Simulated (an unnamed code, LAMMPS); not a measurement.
Ladder of methods for the bulk modulus B0 of rock-salt KF

Reference value: 34.2 GPa (measured, 4 K, zero-point motion not removed; as tabulated in Doll and Stoll (1997), arXiv:cond-mat/9707218).

Put these levels in order of the bulk modulus B0 that they give for rock-salt KF, smallest first: PBE (unnamed code), PBEsol (unnamed code), ionic model joung2008 (rigid ions, set for SPC/E water, LAMMPS), r²SCAN (unnamed code).

PBE (29.0 GPa), PBEsol (33.1 GPa), r²SCAN (35.2 GPa), ionic model joung2008 (50.2 GPa)

Unless a cell is named, each level is at its own relaxed cell (ionic model joung2008 20.29, PBE 19.91, PBEsol 18.68, r²SCAN 18.80 Å³/atom).

Differences against the reference: ionic model joung2008 +47 %, PBE -15.2 %, PBEsol -3.2 %, r²SCAN +2.9 %.

The measured value isn't corrected to a static lattice, so vibrations enter the comparison.  Each level is taken at its own relaxed cell. Cutoffs differ between the levels. The unnamed code's density-functional and Hartree–Fock values are scalar-relativistic unless marked +SOC, with PAW data made under PBE.

Empirical potentials (ionic model joung2008) are fitted to chosen data: where that held the value shown, agreement is built in, and what lay outside the fit can be far off.

Differences are worked out from the printed values.
